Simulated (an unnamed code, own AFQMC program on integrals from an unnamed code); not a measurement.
**SiC (triplet): quantum Monte Carlo beside coupled cluster, cc-pVTZ**

How near does AFQMC come to the top of the ladder for SiC (triplet)?

Method: cc-pVTZ, frozen cores; program: unnamed code, Gaussian basis, and an in-house AFQMC program on its integrals; all values are calculated.

Plan: PBE (unrestricted); r2SCAN (unrestricted); PBE0 (unrestricted); B3LYP (unrestricted); wB97M-V (unrestricted); B2PLYP (unrestricted); CCSD(T) on UHF; CCSDT(Q) on UHF; CCSD(T) on UHF; CCSD(T) on UHF; Phaseless AFQMC, CISD trial on UHF; Phaseless AFQMC, single-determinant trial on UHF; Free-projection AFQMC, CISD trial on UHF; CCSD(T) on ROHF; CCSDT(Q) on ROHF; Phaseless AFQMC, CISD trial on ROHF; Phaseless AFQMC, single-determinant trial on ROHF; Free-projection AFQMC, CISD trial on ROHF.

### Step 1. The geometry

The geometry is a PBE0/def2-TZVP stationary point (not a proven minimum).

2 atoms, charge 0, spin multiplicity 3.

Atoms are counted from 1 here; the program's logs count them from 0.

Bond lengths: Si1–C2 1.710 Å.

Geometry (Å):

```
Si    0.0000    0.0000    0.0000
C     0.0000    0.0000    1.7100
```

### Step 2. PBE (unrestricted)

Contents of in.yaml:

```yaml
crystal:
  periodic: [false, false, false]
  atoms:
    - {symbol: Si, position_ang: [0.000000, 0.000000, 0.000000]}
    - {symbol: C, position_ang: [0.000000, 0.000000, 1.709998]}
basis:
  gaussian: {orbitals: cc-pVTZ}
magnetization: {spin_polarized: true, initial_magnetization: 2}
hamiltonian: {xc: {name: PBE}}
output: {orbitals: {seedname: orbitals}}
```

The run is started by

```bash
$ dft run in.yaml --threads 1 --pin off --events-out ev --progress --plain --max-ram 5120MiB --backend cpu
```

The program printed:

```text
Functional definition: PBE
  name "PBE"
  cite "Perdew, Burke & Ernzerhof, Phys. Rev. Lett. 77, 3865 (1996) doi:10.1103/PhysRevLett.77.3865"
  parent pbe
  parameter kappa = 0.804
  parameter beta = 0.06672455060314922
  exchange = pbe_x(kappa = kappa, mu = beta*pi^2/3)
  correlation = pbe_c(beta = beta)
439 factors; their error is unknown
mean field evaluation 1: about -8892.6699 eV, gradient 4.1e1 eV
mean field evaluation 2: about -8826.0190 eV, gradient 8.1e1 eV
mean field evaluation 4: about -8902.9229 eV, gradient 8.7e0 eV
mean field evaluation 8: about -8903.4979 eV, gradient 1.2e-1 eV
mean field evaluation 16: about -8903.4744 eV, gradient 6.0e-5 eV
mean field evaluation 32: about -8903.4742 eV, gradient 1.4e-1 eV
mean field -8903.47439158 eV, -327.1966488989 hartree, gradient 8.8e-6 eV, S^2 2.016759; 6 other end points of the search recorded, 0 dependent functions left out
reference -8903.47441670 eV, -327.1966498219 hartree; 11, 9 occupied and 53, 55 virtual orbitals, 439 factors
Total energy: -8903.47441670 eV, -327.1966498219 hartree
```

Run time: 1.8 s. Hardware: 1 thread of AMD EPYC 7R13 (Zen 3), shared host; peak memory 0.73 GiB.

From the report: ⟨S²⟩ of the determinant 2.017 (pure triplet: 2.00).

### Step 3. r2SCAN (unrestricted)

Edit in.yaml of step 2 so:

```diff
@@ -8,3 +8,2 @@
 magnetization: {spin_polarized: true, initial_magnetization: 2}
-hamiltonian: {xc: {name: PBE}}
-output: {orbitals: {seedname: orbitals}}
+hamiltonian: {xc: {name: r2SCAN}}
```

Same command.

The program printed:

```text
Functional definition: r2SCAN
  name "r2SCAN"
  cite "Furness, Kaplan, Ning, Perdew & Sun, J. Phys. Chem. Lett. 11, 8208 (2020) doi:10.1021/acs.jpclett.0c02405"
  cite "Furness, Kaplan, Ning, Perdew & Sun, J. Phys. Chem. Lett. 11, 9248 (2020) doi:10.1021/acs.jpclett.0c03077"
  parent r2scan
  parameter k0 = 0.174
  parameter k1 = 0.065
  parameter a1 = 4.9479
  exchange = r2scan_x(k0 = k0, k1 = k1, a1 = a1)
  correlation = r2scan_c
439 factors; their error is unknown
mean field evaluation 1: about -8898.9326 eV, gradient 3.6e1 eV
mean field evaluation 2: about -8848.3592 eV, gradient 7.3e1 eV
mean field evaluation 4: about -8907.2848 eV, gradient 4.9e0 eV
mean field evaluation 8: about -8907.4855 eV, gradient 1.4e-1 eV
mean field evaluation 16: about -8907.4626 eV, gradient 9.5e-4 eV
mean field evaluation 32: about -8907.4642 eV, gradient 3.0e-3 eV
mean field -8907.46261326 eV, -327.3432133423 hartree, gradient 4.0e-5 eV, S^2 2.057468; 8 other end points of the search recorded, 0 dependent functions left out
reference -8907.46262172 eV, -327.3432136534 hartree; 11, 9 occupied and 53, 55 virtual orbitals, 439 factors
Total energy: -8907.46262172 eV, -327.3432136534 hartree
```

Wall time 5.5 s (1 thread of AMD EPYC 7R13 (Zen 3), shared host); peak memory 0.73 GiB.

From the report: ⟨S²⟩ of the determinant 2.057 (pure triplet: 2.00).

### Step 4. PBE0 (unrestricted)

Edit in.yaml of step 3 so:

```diff
@@ -8,2 +8,3 @@
 magnetization: {spin_polarized: true, initial_magnetization: 2}
-hamiltonian: {xc: {name: r2SCAN}}
+hamiltonian: {xc: {name: PBE0}}
+output: {orbitals: {seedname: orbitals}}
```

Same command.

The program printed:

```text
Functional definition: PBE0
  name "PBE0"
  cite "Adamo & Barone, J. Chem. Phys. 110, 6158 (1999) doi:10.1063/1.478522"
  cite "Perdew, Burke & Ernzerhof, Phys. Rev. Lett. 77, 3865 (1996) doi:10.1103/PhysRevLett.77.3865"
  parent pbe
  parameter a = 0.25
  parameter kappa = 0.804
  parameter beta = 0.06672455060314922
  exchange = (1 - a)*pbe_x(kappa = kappa, mu = beta*pi^2/3) + a*exact_x
  correlation = pbe_c(beta = beta)
457 factors; their error is unknown
mean field evaluation 1: about -8897.9694 eV, gradient 3.0e1 eV
mean field evaluation 2: about -8869.3904 eV, gradient 6.1e1 eV
mean field evaluation 4: about -8903.9865 eV, gradient 2.3e0 eV
mean field evaluation 8: about -8904.0524 eV, gradient 1.1e-1 eV
mean field evaluation 16: about -8904.0868 eV, gradient 2.0e-4 eV
mean field evaluation 32: about -8903.8679 eV, gradient 1.8e0 eV
mean field -8904.08681633 eV, -327.2191550935 hartree, gradient 1.6e-5 eV, S^2 2.047496; 3 other end points of the search recorded, 0 dependent functions left out
reference -8904.08683530 eV, -327.2191557903 hartree; 11, 9 occupied and 53, 55 virtual orbitals, 457 factors
Total energy: -8904.08683530 eV, -327.2191557903 hartree
```

It took 1.3 s on 1 thread of AMD EPYC 7R13 (Zen 3), shared host; peak memory 0.73 GiB.

From the report: ⟨S²⟩ of the determinant 2.047 (pure triplet: 2.00).

### Step 5. B3LYP (unrestricted)

Edit in.yaml of step 4 so:

```diff
@@ -8,3 +8,2 @@
 magnetization: {spin_polarized: true, initial_magnetization: 2}
-hamiltonian: {xc: {name: PBE0}}
-output: {orbitals: {seedname: orbitals}}
+hamiltonian: {xc: {name: B3LYP}}
```

The command is unchanged.

The program printed, shortened:

```text
Functional definition: B3LYP
  name "B3LYP"
  cite "Stephens, Devlin, Chabalowski & Frisch, J. Phys. Chem. 98, 11623 (1994) doi:10.1021/j100096a001"
  cite "Becke, Phys. Rev. A 38, 3098 (1988) doi:10.1103/PhysRevA.38.3098"
  cite "Lee, Yang & Parr, Phys. Rev. B 37, 785 (1988) doi:10.1103/PhysRevB.37.785"
  cite "Vosko, Wilk & Nusair, Can. J. Phys. 58, 1200 (1980) doi:10.1139/p80-159"
[...]
448 factors; their error is unknown
[...]
mean field -8909.34985099 eV, -327.4125680495 hartree, gradient 1.4e-5 eV, S^2 2.029444; 1 other end points of the search recorded, 0 dependent functions left out
reference -8909.35001780 eV, -327.4125741800 hartree; 11, 9 occupied and 53, 55 virtual orbitals, 448 factors
Total energy: -8909.35001780 eV, -327.4125741800 hartree
```

Run time: 1.1 s. Hardware: 1 thread of AMD EPYC 7R13 (Zen 3), shared host; peak memory 0.73 GiB.

From the report: ⟨S²⟩ of the determinant 2.029 (pure triplet: 2.00).

### Step 6. wB97M-V (unrestricted)

Edit in.yaml of step 5 so:

```diff
@@ -8,2 +8,3 @@
 magnetization: {spin_polarized: true, initial_magnetization: 2}
-hamiltonian: {xc: {name: B3LYP}}
+hamiltonian: {xc: {name: wB97M-V}}
+output: {orbitals: {seedname: orbitals}}
```

The command is unchanged.

The program printed, shortened:

```text
Functional definition: wB97M-V
  name "wB97M-V"
  cite "Mardirossian & Head-Gordon, J. Chem. Phys. 144, 214110 (2016) doi:10.1063/1.4952647"
  cite "Becke, J. Chem. Phys. 107, 8554 (1997) doi:10.1063/1.475007"
  cite "Vydrov & Van Voorhis, J. Chem. Phys. 133, 244103 (2010) doi:10.1063/1.3521275"
  # Of w^i u^j: cxij and so on, Table III.
[...]
  gx(w, u) = 1 - cx + cx01*u + cx10*w
  gss(w, u) = css00 + css04*u^4 + css10*w + css20*w^2 + css43*w^4*u^3
  gos(w, u) = cos00 + cos10*w + (cos20 + cos21*u)*w^2 + (cos60 + cos61*u)*w^6
[...]
      + integral(e_c_pw_mod_opposite_spin*gos(b97_w_opposite, b97_u_opposite)) + vv10(b, c)
448 factors; their error is unknown
91 factors; integrals over basis functions are off by at most 1.3e-4 eV
[...]
mean field -8907.94808075 eV, -327.3610539436 hartree, gradient 1.3e-5 eV, S^2 2.041124; 1 other end points of the search recorded, 0 dependent functions left out
reference -8907.94810874 eV, -327.3610549723 hartree; 11, 9 occupied and 53, 55 virtual orbitals, 448 factors
Total energy: -8907.94810874 eV, -327.3610549723 hartree
```

It took 6 s on 1 thread of AMD EPYC 7R13 (Zen 3), shared host; peak memory 0.73 GiB.

From the report: ⟨S²⟩ of the determinant 2.041 (pure triplet: 2.00).

### Step 7. B2PLYP (unrestricted)

Edit in.yaml of step 6 so:

```diff
@@ -8,3 +8,3 @@
 magnetization: {spin_polarized: true, initial_magnetization: 2}
-hamiltonian: {xc: {name: wB97M-V}}
-output: {orbitals: {seedname: orbitals}}
+hamiltonian: {xc: {name: B2PLYP}}
+correlation: {electrons: outside_noble_gas}
```

Same command.

The program printed, shortened:

```text
Functional definition: B2PLYP
  name "B2PLYP"
  cite "Grimme, J. Chem. Phys. 124, 034108 (2006) doi:10.1063/1.2148954"
  cite "Becke, Phys. Rev. A 38, 3098 (1988) doi:10.1103/PhysRevA.38.3098"
  cite "Lee, Yang & Parr, Phys. Rev. B 37, 785 (1988) doi:10.1103/PhysRevB.37.785"
[...]
388 factors; integrals over basis functions are off by at most 1.0e-3 eV
[...]
mean field -8902.80852409 eV, -327.1721787199 hartree, gradient 2.8e-6 eV, S^2 2.146855; 4 other end points of the search recorded, 0 dependent functions left out
6 core orbitals not correlated: weight in the atoms' cores, before any rotation towards them, 1.000 or more for the frozen orbitals, at most 0.000 for the correlated occupied ones
reference -8902.80863091 eV, -327.1721826455 hartree; 5, 3 occupied and 53, 55 virtual orbitals, 388 factors
second order -6.72262616 eV of doubles, -0.00000000 eV of singles
Total energy: -8904.62373997 eV, -327.2388866732 hartree
```

Wall time 2.2 s (1 thread of AMD EPYC 7R13 (Zen 3), shared host); peak memory 0.73 GiB.

From the report: ⟨S²⟩ of the determinant 2.147 (pure triplet: 2.00).

### Step 8. CCSD(T) on UHF

Edit in.yaml of step 7 so:

```diff
@@ -8,3 +8,2 @@
 magnetization: {spin_polarized: true, initial_magnetization: 2}
-hamiltonian: {xc: {name: B2PLYP}}
-correlation: {electrons: outside_noble_gas}
+correlation: {method: ccsd_t, electrons: outside_noble_gas, hamiltonian_folder: ham}
```

The run is started by

```bash
$ dft run in.yaml --threads 1 --pin off --events-out ev --progress --plain --max-ram 15360MiB --backend cuda --devices 0, --max-vram 18GiB
```

The program printed, shortened:

```text
Functional definition: HF
  name "HF"
  cite "Fock, Z. Phys. 61, 126 (1930) doi:10.1007/BF01340294"
  parent pbe
[...]
388 factors; integrals over basis functions are off by at most 1.0e-3 eV
[...]
mean field -8888.42761557 eV, -326.6436900795 hartree, gradient 4.0e-6 eV, S^2 2.520320; 16 other end points of the search recorded, 0 dependent functions left out
determinant -8888.42761557 eV, -326.6436900795 hartree, with singles and doubles -8894.05137594 eV, -326.8503594613 hartree
determinant -8887.81081511 eV, -326.6210230806 hartree, with singles and doubles -8893.63413150 eV, -326.8350260111 hartree
determinant -8885.82894443 eV, -326.5481906765 hartree, with singles and doubles -8890.95344952 eV, -326.7365127651 hartree
determinant -8885.69772197 eV, -326.5433683400 hartree, with singles and doubles -8890.84192429 eV, -326.7324142884 hartree
determinant -8885.06729862 eV, -326.5202007094 hartree, with singles and doubles -8890.86849400 eV, -326.7333907073 hartree
determinant -8888.42761557 eV, -326.6436900795 hartree, with singles and doubles -8894.05416123 eV, -326.8504618188 hartree
determinant -8887.81081511 eV, -326.6210230806 hartree, with singles and doubles -8893.55455706 eV, -326.8321017041 hartree
6 core orbitals not correlated: weight in the atoms' cores, before any rotation towards them, 1.000 or more for the frozen orbitals, at most 0.000 for the correlated occupied ones
reference -8888.42761557 eV, -326.6436900795 hartree; 5, 3 occupied and 53, 55 virtual orbitals, 388 factors
second order -4.41844481 eV of doubles, -0.00000000 eV of singles
cycle   1  -5.62654476 eV  change    9.1e-7 eV  update   2.1e-6
perturbative correction -0.35690065 eV, -0.0131158570 hartree
Total energy: -8894.41106097 eV, -326.8635776425 hartree
```

Wall time 22 s (1 × NVIDIA H100 80GB HBM3 with 1 thread of AMD EPYC 7R13 (Zen 3), shared host); peak host memory 0.8 GiB.

From the report: ⟨S²⟩ of the determinant 2.520 (pure triplet: 2.00); correlation -5.9834 eV; T1 0.090; largest double amplitude 0.13. The determinant is far from a pure spin state, so its energy mixes those of several spin states (harmless only where they are near-degenerate, as at dissociation).

This run also writes the integrals to the folder ham.

### Step 9. CCSDT(Q) on UHF

Edit in.yaml of step 8 so:

```diff
@@ -8,2 +8,2 @@
 magnetization: {spin_polarized: true, initial_magnetization: 2}
-correlation: {method: ccsd_t, electrons: outside_noble_gas, hamiltonian_folder: ham}
+correlation: {method: ccsdt_q, electrons: outside_noble_gas}
```

Launched as before.

The program printed, shortened:

```text
Functional definition: HF
  name "HF"
  cite "Fock, Z. Phys. 61, 126 (1930) doi:10.1007/BF01340294"
  parent pbe
[...]
745 factors; integrals over basis functions are off by at most 2.0e-7 eV
[...]
mean field -8888.42762529 eV, -326.6436904368 hartree, gradient 4.5e-6 eV, S^2 2.520320; 16 other end points of the search recorded, 0 dependent functions left out
determinant -8888.42762529 eV, -326.6436904368 hartree, with singles and doubles -8894.05139507 eV, -326.8503601641 hartree
determinant -8887.81082386 eV, -326.6210234023 hartree, with singles and doubles -8893.63415405 eV, -326.8350268397 hartree
determinant -8885.82895524 eV, -326.5481910741 hartree, with singles and doubles -8890.95347205 eV, -326.7365135933 hartree
determinant -8885.69773312 eV, -326.5433687500 hartree, with singles and doubles -8890.84194795 eV, -326.7324151582 hartree
determinant -8885.06731003 eV, -326.5202011287 hartree, with singles and doubles -8890.86850501 eV, -326.7333911118 hartree
determinant -8888.42762529 eV, -326.6436904368 hartree, with singles and doubles -8894.05417086 eV, -326.8504621728 hartree
determinant -8887.81082386 eV, -326.6210234023 hartree, with singles and doubles -8893.55456815 eV, -326.8321021118 hartree
6 core orbitals not correlated: weight in the atoms' cores, before any rotation towards them, 1.000 or more for the frozen orbitals, at most 0.000 for the correlated occupied ones
reference -8888.42762529 eV, -326.6436904368 hartree; 5, 3 occupied and 53, 55 virtual orbitals, 745 factors
second order -4.41845645 eV of doubles, -0.00000000 eV of singles
cycle   1  -4.94107333 eV  change   -5.2e-1 eV  update   1.1e-1
[...]
cycle  27  -6.07094577 eV  change    4.5e-7 eV  update   1.5e-7
perturbative correction -0.03979409 eV, -0.0014624060 hartree
Total energy: -8894.53836516 eV, -326.8682559850 hartree
```

Wall time 31 s (1 × NVIDIA H100 80GB HBM3 with 1 thread of AMD EPYC 7R13 (Zen 3), shared host); peak host memory 0.83 GiB.

From the report: ⟨S²⟩ of the determinant 2.520 (pure triplet: 2.00); correlation -6.1107 eV; T1 0.105; largest double amplitude 0.16. The determinant is far from a pure spin state, so its energy mixes those of several spin states (harmless only where they are near-degenerate, as at dissociation).

### Step 10. CCSD(T) on UHF

Contents of in.yaml:

```yaml
crystal:
  periodic: [false, false, false]
  atoms:
    - {symbol: Si, position_ang: [0.000000, 0.000000, 0.000000]}
    - {symbol: C, position_ang: [0.000000, 0.000000, 1.709998]}
basis:
  gaussian: {orbitals: def2-TZVPP}
magnetization: {spin_polarized: true, initial_magnetization: 2}
correlation: {method: ccsd_t, electrons: outside_noble_gas}
```

Same command.

The program printed, shortened:

```text
Functional definition: HF
  name "HF"
  cite "Fock, Z. Phys. 61, 126 (1930) doi:10.1007/BF01340294"
  parent pbe
[...]
445 factors; integrals over basis functions are off by at most 1.3e-3 eV
[...]
mean field -8888.35388157 eV, -326.6409804051 hartree, gradient 5.3e-6 eV, S^2 2.520055; 16 other end points of the search recorded, 0 dependent functions left out
determinant -8888.35388157 eV, -326.6409804051 hartree, with singles and doubles -8893.96814569 eV, -326.8473008059 hartree
determinant -8887.74498544 eV, -326.6186038850 hartree, with singles and doubles -8893.55995058 eV, -326.8322999123 hartree
determinant -8885.76701677 eV, -326.5459148770 hartree, with singles and doubles -8890.88384411 eV, -326.7339548137 hartree
determinant -8885.63475672 eV, -326.5410544099 hartree, with singles and doubles -8890.76916064 eV, -326.7297402739 hartree
determinant -8884.99533809 eV, -326.5175562087 hartree, with singles and doubles -8890.79450494 eV, -326.7306716595 hartree
determinant -8888.35388157 eV, -326.6409804051 hartree, with singles and doubles -8893.97281266 eV, -326.8474723138 hartree
determinant -8887.74498544 eV, -326.6186038850 hartree, with singles and doubles -8893.47964614 eV, -326.8293487785 hartree
6 core orbitals not correlated: weight in the atoms' cores, before any rotation towards them, 1.000 or more for the frozen orbitals, at most 0.000 for the correlated occupied ones
reference -8888.35388157 eV, -326.6409804051 hartree; 5, 3 occupied and 62, 64 virtual orbitals, 445 factors
second order -4.40747902 eV of doubles, -0.00000000 eV of singles
cycle   1  -5.61893008 eV  change    1.0e-6 eV  update   2.4e-6
perturbative correction -0.35581608 eV, -0.0130759999 hartree
Total energy: -8894.32862774 eV, -326.8605482769 hartree
```

It took 40 s on 1 × NVIDIA H100 80GB HBM3 with 1 thread of AMD EPYC 7R13 (Zen 3), shared host; peak host memory 0.8 GiB.

From the report: ⟨S²⟩ of the determinant 2.520 (pure triplet: 2.00); correlation -5.9747 eV; T1 0.090; largest double amplitude 0.12. The determinant is far from a pure spin state, so its energy mixes those of several spin states (harmless only where they are near-degenerate, as at dissociation).

### Step 11. CCSD(T) on UHF

Edit in.yaml of step 10 so:

```diff
@@ -6,3 +6,3 @@
 basis:
-  gaussian: {orbitals: def2-TZVPP}
+  gaussian: {orbitals: "def2-QZVPP.json"}
 magnetization: {spin_polarized: true, initial_magnetization: 2}
```

Same command.

The program printed, shortened:

```text
Functional definition: HF
  name "HF"
  cite "Fock, Z. Phys. 61, 126 (1930) doi:10.1007/BF01340294"
  parent pbe
[...]
760 factors; integrals over basis functions are off by at most 9.5e-4 eV
[...]
mean field -8888.61986161 eV, -326.6507549914 hartree, gradient 5.6e-6 eV, S^2 2.521041; 15 other end points of the search recorded, 0 dependent functions left out
determinant -8888.61986161 eV, -326.6507549914 hartree, with singles and doubles -8894.56646930 eV, -326.8692887932 hartree
determinant -8888.01911018 eV, -326.6286777834 hartree, with singles and doubles -8894.20540481 eV, -326.8560199177 hartree
determinant -8886.05432362 eV, -326.5564732091 hartree, with singles and doubles -8891.49473355 eV, -326.7564045865 hartree
determinant -8885.91557411 eV, -326.5513742588 hartree, with singles and doubles -8891.37256581 eV, -326.7519150048 hartree
determinant -8885.26268491 eV, -326.5273810232 hartree, with singles and doubles -8891.36113876 eV, -326.7514950683 hartree
determinant -8888.61986161 eV, -326.6507549914 hartree, with singles and doubles -8894.50608295 eV, -326.8670696356 hartree
determinant -8888.01911018 eV, -326.6286777834 hartree, with singles and doubles -8894.04060616 eV, -326.8499636790 hartree
6 core orbitals not correlated: weight in the atoms' cores, before any rotation towards them, 1.000 or more for the frozen orbitals, at most 0.000 for the correlated occupied ones
reference -8888.61986161 eV, -326.6507549914 hartree; 5, 3 occupied and 116, 118 virtual orbitals, 760 factors
second order -4.74506767 eV of doubles, -0.00000000 eV of singles
cycle   1  -5.88622000 eV  change    1.3e-6 eV  update   3.7e-6
perturbative correction -0.39170979 eV, -0.0143950693 hartree
Total energy: -8894.89779141 eV, -326.8814646561 hartree
```

Run time: 32 s. Hardware: 1 × NVIDIA H100 80GB HBM3 with 1 thread of AMD EPYC 7R13 (Zen 3), shared host; peak host memory 0.84 GiB.

From the report: ⟨S²⟩ of the determinant 2.521 (pure triplet: 2.00); correlation -6.2779 eV; T1 0.091; largest double amplitude 0.10. The determinant is far from a pure spin state, so its energy mixes those of several spin states (harmless only where they are near-degenerate, as at dissociation).

[end of part 1 of 2]
